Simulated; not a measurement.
# AlH4 (doublet): from Hartree-Fock to the top rungs at distance H2–H3 = 0.944 Å, 6-31G, part 2 of 2

Gaussian basis; 6-31G, core rule «outside noble gas», up to 5 orbitals frozen. The steps go on from the part before.

## Step 13: CASSCF and NEVPT2, 3 electrons in 3 orbitals

Input file in.yaml:

```yaml
crystal:
  periodic: [false, false, false]
  atoms:
    - {symbol: Al, position_ang: [-0.054100, 0.000227, -0.132547]}
    - {symbol: H, position_ang: [0.454489, 0.001882, 1.985993]}
    - {symbol: H, position_ang: [-0.488725, -0.011307, 1.949802]}
    - {symbol: H, position_ang: [0.739068, 1.383390, -0.188576]}
    - {symbol: H, position_ang: [0.743379, -1.380049, -0.199069]}
basis:
  gaussian: {orbitals: 6-31G}
magnetization: {spin_polarized: false, initial_magnetization: 1}
correlation: {method: sc_nevpt2, electrons: outside_noble_gas, active_space: {window: {electrons: 3, orbitals: 3}}}
```

The run is started by

```console
> dft run in.yaml --threads 1 --pin off --events-out ev --progress --plain --max-ram 2393MiB
```

Log (excerpt; [...] marks lines left out):

```text
Functional definition: HF
  name "HF"
  cite "Fock, Z. Phys. 61, 126 (1930) doi:10.1007/BF01340294"
  parent pbe
[...]
266 factors; integrals over basis functions are off by at most 8.4e-4 eV
[...]
mean field -6641.96822714 eV, -244.0878302596 hartree, gradient 2.1e-6 eV, S^2 0.750000; 0 other end points of the search recorded, 0 dependent functions left out
reference -6641.96822714 eV, -244.0878302596 hartree; 9, 8 occupied and 12, 13 virtual orbitals, 266 factors
state -6642.64042765 eV, -244.1125331727 hartree
state -6642.64042765 eV, -244.1125331727 hartree; corrected -6643.57291280 eV, -244.1468013698 hartree
state -6642.37626881 eV, -244.1028255143 hartree
state -6642.37626881 eV, -244.1028255143 hartree; corrected -6643.47615222 eV, -244.1432454843 hartree
state -6642.64042765 eV, -244.1125331727 hartree; corrected -6643.57291280 eV, -244.1468013698 hartree
Total energy: -6643.57291280 eV, -244.1468013698 hartree
```

Run time: 0.24 s. Hardware: 1 thread of Arm Neoverse V1, shared host.

From the report: 9 determinants; active occupations 1.96, 1.00, 0.04.

## Step 14: CASSCF and MRCISD+Q, 7 electrons in 8 orbitals

in.yaml: that of step 13 with these lines changed.

```diff
@@ -11,2 +11,2 @@
 magnetization: {spin_polarized: false, initial_magnetization: 1}
-correlation: {method: sc_nevpt2, electrons: outside_noble_gas, active_space: {window: {electrons: 3, orbitals: 3}}}
+correlation: {method: fic_mrcisd_q, electrons: outside_noble_gas, active_space: {window: {electrons: 7, orbitals: 8}, shells: [{species: Al, l: s, shell: 3}, {species: Al, l: p, shell: 3}, {species: H, l: s, shell: 1}]}}
```

Launched as before.

Log (excerpt; [...] marks lines left out):

```text
Functional definition: HF
  name "HF"
  cite "Fock, Z. Phys. 61, 126 (1930) doi:10.1007/BF01340294"
  parent pbe
[...]
465 factors; integrals over basis functions are off by at most 9.3e-8 eV
[...]
mean field -6641.96833758 eV, -244.0878343181 hartree, gradient 1.8e-6 eV, S^2 0.750000; 0 other end points of the search recorded, 0 dependent functions left out
reference -6641.96833758 eV, -244.0878343181 hartree; 9, 8 occupied and 12, 13 virtual orbitals, 465 factors
state -6643.62337267 eV, -244.1486557358 hartree
contracted CI cycle   1: correlation 0.00000000 eV, 0.0000000000 hartree, residual 4.22e0 eV
contracted CI cycle   2: correlation -0.39232031 eV, -0.0144175053 hartree, residual 1.10e0 eV
contracted CI cycle   3: correlation -0.41684142 eV, -0.0153186395 hartree, residual 2.80e-1 eV
contracted CI cycle   4: correlation -0.41830009 eV, -0.0153722449 hartree, residual 7.69e-2 eV
contracted CI cycle   5: correlation -0.41840999 eV, -0.0153762837 hartree, residual 1.81e-2 eV
contracted CI cycle   6: correlation -0.41841702 eV, -0.0153765418 hartree, residual 5.10e-3 eV
contracted CI cycle   7: correlation -0.41841756 eV, -0.0153765618 hartree, residual 1.35e-3 eV
contracted CI cycle   8: correlation -0.41841760 eV, -0.0153765632 hartree, residual 4.23e-4 eV
state -6643.62337267 eV, -244.1486557358 hartree; corrected -6644.04678408 eV, -244.1642158181 hartree
Total energy: -6644.04678408 eV, -244.1642158181 hartree
Checks for a lower state left out: starts, orbital_swaps
```

It took 2.8 s on 1 thread of Arm Neoverse V1, shared host; peak memory 0.26 GiB.

From the report: 3,920 determinants; active occupations 1.98, 1.97, 1.95, 1.00, 0.04, 0.03, 0.02, 0.01.

## Step 15: CASSCF and NEVPT2, 7 electrons in 8 orbitals

in.yaml: that of step 14 with these lines changed.

```diff
@@ -11,2 +11,2 @@
 magnetization: {spin_polarized: false, initial_magnetization: 1}
-correlation: {method: fic_mrcisd_q, electrons: outside_noble_gas, active_space: {window: {electrons: 7, orbitals: 8}, shells: [{species: Al, l: s, shell: 3}, {species: Al, l: p, shell: 3}, {species: H, l: s, shell: 1}]}}
+correlation: {method: sc_nevpt2, electrons: outside_noble_gas, active_space: {window: {electrons: 7, orbitals: 8}, shells: [{species: Al, l: s, shell: 3}, {species: Al, l: p, shell: 3}, {species: H, l: s, shell: 1}]}}
```

Same command.

Log:

```text
Functional definition: HF
  name "HF"
  cite "Fock, Z. Phys. 61, 126 (1930) doi:10.1007/BF01340294"
  parent pbe
  exchange = exact_x
  correlation = 0
465 factors; integrals over basis functions are off by at most 9.3e-8 eV
mean field evaluation 1: about -6641.3531 eV, gradient 8.0e0 eV
mean field evaluation 2: about -6641.3559 eV, gradient 8.0e0 eV
mean field evaluation 4: about -6641.9666 eV, gradient 3.1e-1 eV
mean field evaluation 8: about -6641.9683 eV, gradient 2.1e-4 eV
mean field -6641.96833758 eV, -244.0878343181 hartree, gradient 1.8e-6 eV, S^2 0.750000; 0 other end points of the search recorded, 0 dependent functions left out
reference -6641.96833758 eV, -244.0878343181 hartree; 9, 8 occupied and 12, 13 virtual orbitals, 465 factors
state -6643.62337267 eV, -244.1486557358 hartree
state -6643.62337267 eV, -244.1486557358 hartree; corrected -6643.91418410 eV, -244.1593428590 hartree
Total energy: -6643.91418410 eV, -244.1593428590 hartree
Checks for a lower state left out: starts, orbital_swaps
```

Run time: 1.9 s. Hardware: 1 thread of Arm Neoverse V1, shared host.

From the report: 3,920 determinants; active occupations 1.98, 1.97, 1.95, 1.00, 0.04, 0.03, 0.02, 0.01.

## Step 16: Full CI

in.yaml: that of step 15 with these lines changed.

```diff
@@ -11,2 +11,2 @@
 magnetization: {spin_polarized: false, initial_magnetization: 1}
-correlation: {method: sc_nevpt2, electrons: outside_noble_gas, active_space: {window: {electrons: 7, orbitals: 8}, shells: [{species: Al, l: s, shell: 3}, {species: Al, l: p, shell: 3}, {species: H, l: s, shell: 1}]}}
+correlation: {method: fci, electrons: outside_noble_gas}
```

The command is unchanged.

Log:

```text
Functional definition: HF
  name "HF"
  cite "Fock, Z. Phys. 61, 126 (1930) doi:10.1007/BF01340294"
  parent pbe
  exchange = exact_x
  correlation = 0
465 factors; integrals over basis functions are off by at most 9.3e-8 eV
mean field evaluation 1: about -6641.3531 eV, gradient 8.0e0 eV
mean field evaluation 2: about -6641.3559 eV, gradient 8.0e0 eV
mean field evaluation 4: about -6641.9666 eV, gradient 3.1e-1 eV
mean field evaluation 8: about -6641.9683 eV, gradient 2.1e-4 eV
mean field -6641.96833758 eV, -244.0878343181 hartree, gradient 1.8e-6 eV, S^2 0.750000; 0 other end points of the search recorded, 0 dependent functions left out
mean field evaluation 16: about -6641.9795 eV, gradient 2.6e-1 eV
5 core orbitals not correlated: weight in the atoms' cores, before any rotation towards them, 1.000 or more for the frozen orbitals, at most 0.000 for the correlated occupied ones
reference -6641.96833758 eV, -244.0878343181 hartree; 4, 3 occupied and 12, 13 virtual orbitals, 465 factors
state -6644.05643849 eV, -244.1645706111 hartree
Total energy: -6644.05643849 eV, -244.1645706111 hartree
```

Run time: 4.8 s. Hardware: 1 thread of Arm Neoverse V1, shared host.

From the report: 1,019,200 determinants, symmetry A.

## Step 17: How many determinants matter

Natural occupations of the FCI state about the gap (report; correlated orbitals 1 to 10): 1.969, 1.960, 1.952, 0.995, 0.044, 0.028, 0.022, 0.012, 0.005, 0.005. The count of effectively unpaired electrons, Σ n²(2 − n)², is 1.03; a single determinant of this spin has 1.

## Step 18: The ladder

The yardstick is full CI for this spin, exact in this basis with these frozen cores. Rows without a time come out of other runs: HF, MP2 and CCSD of CCSD(T), CCSDT of CCSDT(Q), CASSCF and MRCISD of the multireference runs.

Differences are taken before rounding.

```tsv
method	energy from the lowest RHF (meV)	from FCI (meV)	time
RHF	0.0	+2088.2	
UHF	-13.9	+2074.3	
RMP2	-1411.4	+676.8	
UMP2	-1414.2	+674.0	
CISD	-1986.9	+101.4	0.24 s
RCCSD	-2058.1	+30.2	
UCCSD	-2058.2	+30.0	
RCCSD(T)	-2077.8	+10.4	0.3 s
UCCSD(T)	-2077.9	+10.3	0.3 s
BCCD(T)	-2077.9	+10.3	0.33 s
RCCSDT	-2087.7	+0.5	
UCCSDT	-2087.8	+0.4	
CISDTQ	-2086.3	+2.0	1.2 s
RCCSDT(Q)	-2088.1	+0.2	0.9 s
UCCSDT(Q)	-2088.2	0.0	0.84 s
RCCSDTQ	-2088.2	0.0	8.5 s
UCCSDTQ	-2088.3	-0.1	8.5 s
CASSCF pair	-672.2	+1416.0	
NEVPT2 pair	-1604.7	+483.5	0.24 s
CASSCF valence	-1655.1	+433.1	
NEVPT2 valence	-1946.0	+142.3	1.9 s
MRCISD valence	-2073.6	+14.6	
MRCISD+Q valence	-2078.6	+9.7	2.8 s
FCI	-2088.2	0	4.8 s
```

Among the levels timed on like hardware and quicker than the yardstick, those that no quicker one beats, quickest first: CISD (0.24 s, +101.4 meV); UCCSD(T) (0.3 s, +10.3 meV); UCCSDT(Q) (0.84 s, 0.0 meV). Runs this short are mostly start-up, so their order is noise.

Not comparable, so not listed: CASSCF and MRCISD+Q, 3 electrons in 3 orbitals (they don't share determinant, frozen orbitals or solution with the rows shown, or repeat one).

## Step 19: Results

What follows sums up all 2 parts.

| quantity | value |
| --- | --- |
| FCI below the RHF energy | -2.0882 eV |
| RMP2 from FCI | +676.8 meV |
| UMP2 from FCI | +674.0 meV |
| RCCSD from FCI | +30.2 meV |
| RCCSD(T) from FCI | +10.4 meV |
| UCCSD(T) from FCI | +10.3 meV |
| RCCSDT(Q) from FCI | +0.2 meV |
| UCCSDT(Q) from FCI | 0.0 meV |
| NEVPT2 pair from FCI | +483.5 meV |
| NEVPT2 valence from FCI | +142.3 meV |
| MRCISD+Q valence from FCI | +9.7 meV |
| levels within 1 kcal/mol (43 meV) | RCCSD, UCCSD, RCCSD(T), UCCSD(T), BCCD(T), RCCSDT, UCCSDT, CISDTQ, RCCSDT(Q), UCCSDT(Q), RCCSDTQ, UCCSDTQ, MRCISD valence, MRCISD+Q valence |
| T1 diagnostic | 0.014 |
| effectively unpaired electrons | 1.03 |

What this shows: RCCSD(T) lands +10.4 meV from the yardstick (0.5 % of the correlation energy). One determinant dominates. Of the multireference levels listed MRCISD+Q valence comes nearest in total energy (+9.7 meV), which doesn't show that its space is the better one. These misses are within one basis, not against nature; the frozen cores of restricted and unrestricted runs differ, which can shift their rows.
